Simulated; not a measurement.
**AlSiH (triplet): wB97M-V, HSE06 over a scan of the distance Al2–H3, 6-31G**

How well do these functionals follow the top wave-function level for AlSiH (triplet) over a scan of the distance Al2–H3?

The runs use an electronic-structure code, Gaussian basis; 6-31G, all electrons in the functionals.

The runs, in order: wB97M-V, HSE06, at 1.301 Å; 1.416 Å; 1.599 Å; 1.794 Å; 1.949 Å; 2.196 Å; 2.546 Å; 3.011 Å; 3.600 Å; 4.390 Å; 5.438 Å.

22 further runs of the same task are left out: 3 for a mislabelled method, 1 for a known fault of the program, 13 that didn't finish, 5 set aside as unsound or not needed.

### 1 The geometry

The geometry derives from a PBE0/def2-TZVP stationary point (not a proven minimum). One bond is set to the value named and the two fragments are kept rigid.

3 atoms, charge 0, spin multiplicity 3.

Atoms are counted from 1 here; the program's logs count them from 0.

Bond lengths: Si1–Al2 2.333 Å, Al2–H3 1.599 Å. Angles: Si1–Al2–H3 180.0°.

No dispersion term is added; wB97M-V holds VV10 nonlocal correlation. HSE06 is the plane-wave form.

The geometry shown and the zero of energy belong to the point 1.599 Å. The yardstick, FCI, and other wave-function levels (R restricted, U unrestricted, valence and pair active spaces) come from earlier runs.

### 2 wB97M-V, 1.301 Å

in.yaml reads:

```yaml
crystal:
  periodic: [false, false, false]
  atoms:
    - {symbol: Si, position_ang: [0.000000, 0.000000, 1.989311]}
    - {symbol: Al, position_ang: [0.000000, 0.000000, -0.344156]}
    - {symbol: H, position_ang: [0.000000, 0.000000, -1.645156]}
basis:
  gaussian: {orbitals: 6-31G}
magnetization: {spin_polarized: true, initial_magnetization: 2}
hamiltonian: {xc: {name: wB97M-V}}
output: {forces: true, orbitals: {seedname: orbitals}}
```

Run with:

```
dft run in.yaml --threads 1 --pin off --events-out ev --progress --plain --max-ram 2393MiB
```

What it wrote (excerpt; [...] marks lines left out):

```text
Functional definition: wB97M-V
  name "wB97M-V"
  cite "Mardirossian & Head-Gordon, J. Chem. Phys. 144, 214110 (2016) doi:10.1063/1.4952647"
  cite "Becke, J. Chem. Phys. 107, 8554 (1997) doi:10.1063/1.475007"
  cite "Vydrov & Van Voorhis, J. Chem. Phys. 133, 244103 (2010) doi:10.1063/1.3521275"
  # Of w^i u^j: cxij and so on, Table III.
[...]
  gx(w, u) = 1 - cx + cx01*u + cx10*w
  gss(w, u) = css00 + css04*u^4 + css10*w + css20*w^2 + css43*w^4*u^3
  gos(w, u) = cos00 + cos10*w + (cos20 + cos21*u)*w^2 + (cos60 + cos61*u)*w^6
[...]
      + integral(e_c_pw_mod_opposite_spin*gos(b97_w_opposite, b97_u_opposite)) + vv10(b, c)
310 factors; integrals over basis functions are off by at most 1.5e-4 eV
146 factors; integrals over basis functions are off by at most 5.8e-6 eV
[...]
mean field -14484.40120311 eV, -532.2919263347 hartree, gradient 1.4e-5 eV, S^2 2.001317; 0 other end points of the search recorded, 0 dependent functions left out
[...]
reference -14484.40124084 eV, -532.2919277210 hartree; 15, 13 occupied and 13, 15 virtual orbitals, 310 factors
Total energy: -14484.40124084 eV, -532.2919277210 hartree
Atom 0 at     0.000000     0.000000     1.989311 Å, force    -0.000000     0.000000     0.534214 eV/Å
Atom 1 at     0.000000     0.000000    -0.344156 Å, force     0.000000    -0.000000     6.677408 eV/Å
Atom 2 at     0.000000     0.000000    -1.645156 Å, force     0.000000     0.000000    -7.211621 eV/Å
Dipole moment:    -0.000000    -0.000000    -0.550704 e Å
```

Run time: 6 s. Hardware: 1 thread of Arm Neoverse V1, shared host.

From the report: ⟨S²⟩ of the determinant 2.001 (pure triplet: 2.00).

### 3 wB97M-V, 1.416 Å

in.yaml reads:

```yaml
crystal:
  periodic: [false, false, false]
  atoms:
    - {symbol: Si, position_ang: [0.000000, 0.000000, 2.027645]}
    - {symbol: Al, position_ang: [0.000000, 0.000000, -0.305822]}
    - {symbol: H, position_ang: [0.000000, 0.000000, -1.721822]}
basis:
  gaussian: {orbitals: 6-31G}
magnetization: {spin_polarized: true, initial_magnetization: 2}
hamiltonian: {xc: {name: wB97M-V}}
output: {orbitals: {seedname: orbitals}}
```

Launched as before.

What it wrote (excerpt; [...] marks lines left out):

```text
Functional definition: wB97M-V
  name "wB97M-V"
  cite "Mardirossian & Head-Gordon, J. Chem. Phys. 144, 214110 (2016) doi:10.1063/1.4952647"
  cite "Becke, J. Chem. Phys. 107, 8554 (1997) doi:10.1063/1.475007"
  cite "Vydrov & Van Voorhis, J. Chem. Phys. 133, 244103 (2010) doi:10.1063/1.3521275"
  # Of w^i u^j: cxij and so on, Table III.
[...]
  gx(w, u) = 1 - cx + cx01*u + cx10*w
[...]
310 factors; integrals over basis functions are off by at most 1.2e-4 eV
146 factors; integrals over basis functions are off by at most 5.8e-6 eV
[...]
mean field -14485.00181562 eV, -532.3139984370 hartree, gradient 1.5e-5 eV, S^2 2.001444; 0 other end points of the search recorded, 0 dependent functions left out
reference -14485.00185353 eV, -532.3139998305 hartree; 15, 13 occupied and 13, 15 virtual orbitals, 310 factors
Total energy: -14485.00185353 eV, -532.3139998305 hartree
```

It took 5 s on 1 thread of Arm Neoverse V1, shared host.

From the report: ⟨S²⟩ of the determinant 2.001 (pure triplet: 2.00).

### 4 wB97M-V, 1.599 Å

in.yaml reads:

```yaml
crystal:
  periodic: [false, false, false]
  atoms:
    - {symbol: Si, position_ang: [0.000000, 0.000000, 2.088600]}
    - {symbol: Al, position_ang: [0.000000, 0.000000, -0.244867]}
    - {symbol: H, position_ang: [0.000000, 0.000000, -1.843733]}
basis:
  gaussian: {orbitals: 6-31G}
magnetization: {spin_polarized: true, initial_magnetization: 2}
hamiltonian: {xc: {name: wB97M-V}}
output: {forces: true, orbitals: {seedname: orbitals}}
```

Launched as before.

What it wrote:

```text
Functional definition: wB97M-V
  name "wB97M-V"
  cite "Mardirossian & Head-Gordon, J. Chem. Phys. 144, 214110 (2016) doi:10.1063/1.4952647"
  cite "Becke, J. Chem. Phys. 107, 8554 (1997) doi:10.1063/1.475007"
  cite "Vydrov & Van Voorhis, J. Chem. Phys. 133, 244103 (2010) doi:10.1063/1.3521275"
  # Of w^i u^j: cxij and so on, Table III.
  parameter omega = 0.3/bohr
  parameter cx = 0.15
  parameter cx01 = 1.007
  parameter cx10 = 0.259
  parameter css00 = 0.443
  parameter css04 = -1.437
  parameter css10 = -4.535
  parameter css20 = -3.390
  parameter css43 = 4.278
  parameter cos00 = 1.000
  parameter cos10 = 1.358
  parameter cos20 = 2.924
  parameter cos21 = -8.812
  parameter cos60 = -1.390
  parameter cos61 = 9.142
  parameter b = 6.0
  parameter c = 0.01
  gx(w, u) = 1 - cx + cx01*u + cx10*w
  gss(w, u) = css00 + css04*u^4 + css10*w + css20*w^2 + css43*w^4*u^3
  gos(w, u) = cos00 + cos10*w + (cos20 + cos21*u)*w^2 + (cos60 + cos61*u)*w^6
  exchange = spin_sum(e_x_unif_sr(omega)*gx(b97_w, b97_u_x)) + cx*exact_x_sr(omega) + exact_x_lr(omega)
  correlation = spin_sum(e_c_pw_mod_same_spin*gss(b97_w, b97_u_same))
      + integral(e_c_pw_mod_opposite_spin*gos(b97_w_opposite, b97_u_opposite)) + vv10(b, c)
310 factors; integrals over basis functions are off by at most 1.4e-4 eV
146 factors; integrals over basis functions are off by at most 5.9e-6 eV
mean field evaluation 1: about -14484.9468 eV, gradient 5.1e0 eV
mean field evaluation 2: about -14485.2073 eV, gradient 2.3e0 eV
mean field evaluation 4: about -14485.2784 eV, gradient 2.7e-1 eV
mean field evaluation 8: about -14485.2951 eV, gradient 3.7e-2 eV
mean field evaluation 16: about -14485.2952 eV, gradient 3.3e-5 eV
mean field -14485.29515098 eV, -532.3247783127 hartree, gradient 3.3e-5 eV, S^2 2.001850; 0 other end points of the search recorded, 0 dependent functions left out
the calculation of the forces begins
reference -14485.29518890 eV, -532.3247797064 hartree; 15, 13 occupied and 13, 15 virtual orbitals, 310 factors
Total energy: -14485.29518890 eV, -532.3247797064 hartree
Atom 0 at     0.000000     0.000000     2.088600 Å, force    -0.000000     0.000000     0.663123 eV/Å
Atom 1 at     0.000000     0.000000    -0.244867 Å, force     0.000000    -0.000000    -0.562346 eV/Å
Atom 2 at     0.000000     0.000000    -1.843733 Å, force     0.000000    -0.000000    -0.100778 eV/Å
Dipole moment:    -0.000000    -0.000000    -0.419714 e Å
```

Run time: 6 s. Hardware: 1 thread of Arm Neoverse V1, shared host.

From the report: ⟨S²⟩ of the determinant 2.002 (pure triplet: 2.00).

### 5 wB97M-V, 1.794 Å

in.yaml reads:

```yaml
crystal:
  periodic: [false, false, false]
  atoms:
    - {symbol: Si, position_ang: [0.000000, 0.000000, 2.153645]}
    - {symbol: Al, position_ang: [0.000000, 0.000000, -0.179822]}
    - {symbol: H, position_ang: [0.000000, 0.000000, -1.973822]}
basis:
  gaussian: {orbitals: 6-31G}
magnetization: {spin_polarized: true, initial_magnetization: 2}
hamiltonian: {xc: {name: wB97M-V}}
output: {orbitals: {seedname: orbitals}}
```

Same command.

What it wrote (excerpt; [...] marks lines left out):

```text
Functional definition: wB97M-V
  name "wB97M-V"
  cite "Mardirossian & Head-Gordon, J. Chem. Phys. 144, 214110 (2016) doi:10.1063/1.4952647"
  cite "Becke, J. Chem. Phys. 107, 8554 (1997) doi:10.1063/1.475007"
  cite "Vydrov & Van Voorhis, J. Chem. Phys. 133, 244103 (2010) doi:10.1063/1.3521275"
  # Of w^i u^j: cxij and so on, Table III.
[...]
  gx(w, u) = 1 - cx + cx01*u + cx10*w
[...]
310 factors; integrals over basis functions are off by at most 1.3e-4 eV
146 factors; integrals over basis functions are off by at most 5.9e-6 eV
[...]
mean field -14485.12420718 eV, -532.3184962440 hartree, gradient 1.9e-5 eV, S^2 2.002868; 0 other end points of the search recorded, 0 dependent functions left out
reference -14485.12424505 eV, -532.3184976357 hartree; 15, 13 occupied and 13, 15 virtual orbitals, 310 factors
Total energy: -14485.12424505 eV, -532.3184976357 hartree
```

Wall time 6 s (1 thread of Arm Neoverse V1, shared host).

From the report: ⟨S²⟩ of the determinant 2.003 (pure triplet: 2.00).

From 1.599 Å: +0.171 eV.

### 6 wB97M-V, 1.949 Å

in.yaml reads:

```yaml
crystal:
  periodic: [false, false, false]
  atoms:
    - {symbol: Si, position_ang: [0.000000, 0.000000, 2.205311]}
    - {symbol: Al, position_ang: [0.000000, 0.000000, -0.128156]}
    - {symbol: H, position_ang: [0.000000, 0.000000, -2.077156]}
basis:
  gaussian: {orbitals: 6-31G}
magnetization: {spin_polarized: true, initial_magnetization: 2}
hamiltonian: {xc: {name: wB97M-V}}
output: {orbitals: {seedname: orbitals}}
```

Launched as before.

What it wrote (excerpt; [...] marks lines left out):

```text
Functional definition: wB97M-V
  name "wB97M-V"
  cite "Mardirossian & Head-Gordon, J. Chem. Phys. 144, 214110 (2016) doi:10.1063/1.4952647"
  cite "Becke, J. Chem. Phys. 107, 8554 (1997) doi:10.1063/1.475007"
  cite "Vydrov & Van Voorhis, J. Chem. Phys. 133, 244103 (2010) doi:10.1063/1.3521275"
  # Of w^i u^j: cxij and so on, Table III.
[...]
  gx(w, u) = 1 - cx + cx01*u + cx10*w
[...]
310 factors; integrals over basis functions are off by at most 1.2e-4 eV
146 factors; integrals over basis functions are off by at most 5.9e-6 eV
[...]
mean field -14484.81888576 eV, -532.3072758889 hartree, gradient 3.2e-5 eV, S^2 2.004757; 0 other end points of the search recorded, 0 dependent functions left out
reference -14484.81892359 eV, -532.3072772791 hartree; 15, 13 occupied and 13, 15 virtual orbitals, 310 factors
Total energy: -14484.81892359 eV, -532.3072772791 hartree
```

Run time: 6 s. Hardware: 1 thread of Arm Neoverse V1, shared host.

From the report: ⟨S²⟩ of the determinant 2.005 (pure triplet: 2.00).

From 1.599 Å: +0.476 eV.

### 7 wB97M-V, 2.196 Å

in.yaml reads:

```yaml
crystal:
  periodic: [false, false, false]
  atoms:
    - {symbol: Si, position_ang: [0.000000, 0.000000, 2.287645]}
    - {symbol: Al, position_ang: [0.000000, 0.000000, -0.045822]}
    - {symbol: H, position_ang: [0.000000, 0.000000, -2.241822]}
basis:
  gaussian: {orbitals: 6-31G}
magnetization: {spin_polarized: true, initial_magnetization: 2}
hamiltonian: {xc: {name: wB97M-V}}
output: {forces: true, orbitals: {seedname: orbitals}}
```

Same command.

What it wrote:

```text
Functional definition: wB97M-V
  name "wB97M-V"
  cite "Mardirossian & Head-Gordon, J. Chem. Phys. 144, 214110 (2016) doi:10.1063/1.4952647"
  cite "Becke, J. Chem. Phys. 107, 8554 (1997) doi:10.1063/1.475007"
  cite "Vydrov & Van Voorhis, J. Chem. Phys. 133, 244103 (2010) doi:10.1063/1.3521275"
  # Of w^i u^j: cxij and so on, Table III.
  parameter omega = 0.3/bohr
  parameter cx = 0.15
  parameter cx01 = 1.007
  parameter cx10 = 0.259
  parameter css00 = 0.443
  parameter css04 = -1.437
  parameter css10 = -4.535
  parameter css20 = -3.390
  parameter css43 = 4.278
  parameter cos00 = 1.000
  parameter cos10 = 1.358
  parameter cos20 = 2.924
  parameter cos21 = -8.812
  parameter cos60 = -1.390
  parameter cos61 = 9.142
  parameter b = 6.0
  parameter c = 0.01
  gx(w, u) = 1 - cx + cx01*u + cx10*w
  gss(w, u) = css00 + css04*u^4 + css10*w + css20*w^2 + css43*w^4*u^3
  gos(w, u) = cos00 + cos10*w + (cos20 + cos21*u)*w^2 + (cos60 + cos61*u)*w^6
  exchange = spin_sum(e_x_unif_sr(omega)*gx(b97_w, b97_u_x)) + cx*exact_x_sr(omega) + exact_x_lr(omega)
  correlation = spin_sum(e_c_pw_mod_same_spin*gss(b97_w, b97_u_same))
      + integral(e_c_pw_mod_opposite_spin*gos(b97_w_opposite, b97_u_opposite)) + vv10(b, c)
310 factors; integrals over basis functions are off by at most 1.1e-4 eV
146 factors; integrals over basis functions are off by at most 7.1e-6 eV
mean field evaluation 1: about -14483.7420 eV, gradient 5.5e0 eV
mean field evaluation 2: about -14484.1319 eV, gradient 2.1e0 eV
mean field evaluation 4: about -14484.1871 eV, gradient 5.3e-1 eV
mean field evaluation 8: about -14484.2158 eV, gradient 1.3e-1 eV
mean field evaluation 16: about -14484.2182 eV, gradient 3.4e-3 eV
mean field -14484.21818170 eV, -532.2852004219 hartree, gradient 2.5e-5 eV, S^2 2.015610; 2 other end points of the search recorded, 0 dependent functions left out
the calculation of the forces begins
reference -14484.21821945 eV, -532.2852018092 hartree; 15, 13 occupied and 13, 15 virtual orbitals, 310 factors
Total energy: -14484.21821945 eV, -532.2852018092 hartree
Atom 0 at     0.000000     0.000000     2.287645 Å, force    -0.000000     0.000000     0.945510 eV/Å
Atom 1 at     0.000000     0.000000    -0.045822 Å, force     0.000000     0.000000    -3.468486 eV/Å
Atom 2 at     0.000000     0.000000    -2.241822 Å, force     0.000000    -0.000000     2.522976 eV/Å
Dipole moment:     0.000000    -0.000000    -0.050973 e Å
```

It took 7.5 s on 1 thread of Arm Neoverse V1, shared host.

From the report: ⟨S²⟩ of the determinant 2.016 (pure triplet: 2.00).

From 1.599 Å: +1.077 eV.

### 8 wB97M-V, 2.546 Å

in.yaml reads:

```yaml
crystal:
  periodic: [false, false, false]
  atoms:
    - {symbol: Si, position_ang: [0.000000, 0.000000, -2.404311]}
    - {symbol: Al, position_ang: [0.000000, 0.000000, -0.070844]}
    - {symbol: H, position_ang: [0.000000, 0.000000, 2.475156]}
basis:
  gaussian: {orbitals: 6-31G}
magnetization: {spin_polarized: true, initial_magnetization: 2}
hamiltonian: {xc: {name: wB97M-V}}
output: {orbitals: {seedname: orbitals}}
```

The command is unchanged.

What it wrote (excerpt; [...] marks lines left out):

```text
Functional definition: wB97M-V
  name "wB97M-V"
  cite "Mardirossian & Head-Gordon, J. Chem. Phys. 144, 214110 (2016) doi:10.1063/1.4952647"
  cite "Becke, J. Chem. Phys. 107, 8554 (1997) doi:10.1063/1.475007"
  cite "Vydrov & Van Voorhis, J. Chem. Phys. 133, 244103 (2010) doi:10.1063/1.3521275"
  # Of w^i u^j: cxij and so on, Table III.
[...]
  gx(w, u) = 1 - cx + cx01*u + cx10*w
[...]
310 factors; integrals over basis functions are off by at most 1.1e-4 eV
146 factors; integrals over basis functions are off by at most 7.8e-6 eV
[...]
mean field -14483.39305780 eV, -532.2548776778 hartree, gradient 1.3e-5 eV, S^2 2.239923; 2 other end points of the search recorded, 0 dependent functions left out
reference -14483.39309530 eV, -532.2548790559 hartree; 15, 13 occupied and 13, 15 virtual orbitals, 310 factors
Total energy: -14483.39309530 eV, -532.2548790559 hartree
```

It took 8 s on 1 thread of Arm Neoverse V1, shared host.

From the report: ⟨S²⟩ of the determinant 2.240 (pure triplet: 2.00).

From 1.599 Å: +1.902 eV.

### 9 wB97M-V, 3.011 Å

in.yaml reads:

```yaml
crystal:
  periodic: [false, false, false]
  atoms:
    - {symbol: Si, position_ang: [0.000000, 0.000000, -2.559311]}
    - {symbol: Al, position_ang: [0.000000, 0.000000, -0.225844]}
    - {symbol: H, position_ang: [0.000000, 0.000000, 2.785156]}
basis:
  gaussian: {orbitals: 6-31G}
magnetization: {spin_polarized: true, initial_magnetization: 2}
hamiltonian: {xc: {name: wB97M-V}}
output: {forces: true, orbitals: {seedname: orbitals}}
```

The command is unchanged.

What it wrote:

```text
Functional definition: wB97M-V
  name "wB97M-V"
  cite "Mardirossian & Head-Gordon, J. Chem. Phys. 144, 214110 (2016) doi:10.1063/1.4952647"
  cite "Becke, J. Chem. Phys. 107, 8554 (1997) doi:10.1063/1.475007"
  cite "Vydrov & Van Voorhis, J. Chem. Phys. 133, 244103 (2010) doi:10.1063/1.3521275"
  # Of w^i u^j: cxij and so on, Table III.
  parameter omega = 0.3/bohr
  parameter cx = 0.15
  parameter cx01 = 1.007
  parameter cx10 = 0.259
  parameter css00 = 0.443
  parameter css04 = -1.437
  parameter css10 = -4.535
  parameter css20 = -3.390
  parameter css43 = 4.278
  parameter cos00 = 1.000
  parameter cos10 = 1.358
  parameter cos20 = 2.924
  parameter cos21 = -8.812
  parameter cos60 = -1.390
  parameter cos61 = 9.142
  parameter b = 6.0
  parameter c = 0.01
  gx(w, u) = 1 - cx + cx01*u + cx10*w
  gss(w, u) = css00 + css04*u^4 + css10*w + css20*w^2 + css43*w^4*u^3
  gos(w, u) = cos00 + cos10*w + (cos20 + cos21*u)*w^2 + (cos60 + cos61*u)*w^6
  exchange = spin_sum(e_x_unif_sr(omega)*gx(b97_w, b97_u_x)) + cx*exact_x_sr(omega) + exact_x_lr(omega)
  correlation = spin_sum(e_c_pw_mod_same_spin*gss(b97_w, b97_u_same))
      + integral(e_c_pw_mod_opposite_spin*gos(b97_w_opposite, b97_u_opposite)) + vv10(b, c)
310 factors; integrals over basis functions are off by at most 1.3e-4 eV
146 factors; integrals over basis functions are off by at most 1.1e-5 eV
mean field evaluation 1: about -14480.7683 eV, gradient 8.9e0 eV
mean field evaluation 2: about -14481.0241 eV, gradient 8.6e0 eV
mean field evaluation 4: about -14482.2823 eV, gradient 6.3e-1 eV
mean field evaluation 8: about -14482.2972 eV, gradient 2.7e-1 eV
mean field evaluation 16: about -14482.8409 eV, gradient 3.1e-3 eV
mean field evaluation 32: about -14482.8409 eV, gradient 2.2e-3 eV
mean field evaluation 64: about -14481.6984 eV, gradient 5.3e-4 eV
mean field evaluation 96: about -14481.8400 eV, gradient 2.4e0 eV
mean field -14482.84091752 eV, -532.2345868969 hartree, gradient 3.8e-5 eV, S^2 2.791738; 7 other end points of the search recorded, 0 dependent functions left out
the calculation of the forces begins
reference -14482.84095393 eV, -532.2345882347 hartree; 15, 13 occupied and 13, 15 virtual orbitals, 310 factors
Total energy: -14482.84095393 eV, -532.2345882347 hartree
Atom 0 at     0.000000     0.000000    -2.559311 Å, force     0.000000    -0.000000    -1.375334 eV/Å
Atom 1 at     0.000000     0.000000    -0.225844 Å, force    -0.000000     0.000000     1.978960 eV/Å
Atom 2 at     0.000000     0.000000     2.785156 Å, force    -0.000000     0.000000    -0.603626 eV/Å
Dipole moment:     0.000000     0.000000     0.171040 e Å
```

Run time: 41 s. Hardware: 1 thread of Arm Neoverse V1, shared host.

From the report: ⟨S²⟩ of the determinant 2.792 (pure triplet: 2.00). The determinant is far from a pure spin state, so its energy mixes those of several spin states (harmless only where they are near-degenerate, as at dissociation).

From 1.599 Å: +2.454 eV.

### 10 wB97M-V, 3.600 Å

in.yaml reads:

```yaml
crystal:
  periodic: [false, false, false]
  atoms:
    - {symbol: Si, position_ang: [0.000000, 0.000000, -2.755645]}
    - {symbol: Al, position_ang: [0.000000, 0.000000, -0.422178]}
    - {symbol: H, position_ang: [0.000000, 0.000000, 3.177822]}
basis:
  gaussian: {orbitals: 6-31G}
magnetization: {spin_polarized: true, initial_magnetization: 2}
hamiltonian: {xc: {name: wB97M-V}}
output: {orbitals: {seedname: orbitals}}
```

Same command.

What it wrote (excerpt; [...] marks lines left out):

```text
Functional definition: wB97M-V
  name "wB97M-V"
  cite "Mardirossian & Head-Gordon, J. Chem. Phys. 144, 214110 (2016) doi:10.1063/1.4952647"
  cite "Becke, J. Chem. Phys. 107, 8554 (1997) doi:10.1063/1.475007"
  cite "Vydrov & Van Voorhis, J. Chem. Phys. 133, 244103 (2010) doi:10.1063/1.3521275"
  # Of w^i u^j: cxij and so on, Table III.
[...]
  gx(w, u) = 1 - cx + cx01*u + cx10*w
[...]
310 factors; integrals over basis functions are off by at most 2.6e-4 eV
146 factors; integrals over basis functions are off by at most 1.8e-5 eV
[...]
mean field -14482.66068741 eV, -532.2279635625 hartree, gradient 2.0e-5 eV, S^2 2.964919; 7 other end points of the search recorded, 0 dependent functions left out
reference -14482.66072223 eV, -532.2279648419 hartree; 15, 13 occupied and 13, 15 virtual orbitals, 310 factors
Total energy: -14482.66072223 eV, -532.2279648419 hartree
```

Run time: 46 s. Hardware: 1 thread of Arm Neoverse V1, shared host.

From the report: ⟨S²⟩ of the determinant 2.965 (pure triplet: 2.00). The determinant is far from a pure spin state, so its energy mixes those of several spin states (harmless only where they are near-degenerate, as at dissociation).

From 1.599 Å: +2.634 eV.

### 11 wB97M-V, 4.390 Å

in.yaml reads:

```yaml
crystal:
  periodic: [false, false, false]
  atoms:
    - {symbol: Si, position_ang: [0.000000, 0.000000, -3.018978]}
    - {symbol: Al, position_ang: [0.000000, 0.000000, -0.685511]}
    - {symbol: H, position_ang: [0.000000, 0.000000, 3.704489]}
basis:
  gaussian: {orbitals: 6-31G}
magnetization: {spin_polarized: true, initial_magnetization: 2}
hamiltonian: {xc: {name: wB97M-V}}
output: {orbitals: {seedname: orbitals}}
```

Launched as before.

What it wrote (excerpt; [...] marks lines left out):

```text
Functional definition: wB97M-V
  name "wB97M-V"
  cite "Mardirossian & Head-Gordon, J. Chem. Phys. 144, 214110 (2016) doi:10.1063/1.4952647"
  cite "Becke, J. Chem. Phys. 107, 8554 (1997) doi:10.1063/1.475007"
  cite "Vydrov & Van Voorhis, J. Chem. Phys. 133, 244103 (2010) doi:10.1063/1.3521275"
  # Of w^i u^j: cxij and so on, Table III.
[...]
  gx(w, u) = 1 - cx + cx01*u + cx10*w
[...]
311 factors; integrals over basis functions are off by at most 1.0e-4 eV
146 factors; integrals over basis functions are off by at most 3.0e-5 eV
[...]
mean field -14482.61885306 eV, -532.2264261785 hartree, gradient 2.5e-5 eV, S^2 3.000994; 7 other end points of the search recorded, 0 dependent functions left out
reference -14482.61888952 eV, -532.2264275181 hartree; 15, 13 occupied and 13, 15 virtual orbitals, 311 factors
Total energy: -14482.61888952 eV, -532.2264275181 hartree
```

Run time: 46 s. Hardware: 1 thread of Arm Neoverse V1, shared host.

From the report: ⟨S²⟩ of the determinant 3.001 (pure triplet: 2.00). The determinant is far from a pure spin state, so its energy mixes those of several spin states (harmless only where they are near-degenerate, as at dissociation).

From 1.599 Å: +2.676 eV.

[end of part 1 of 2]
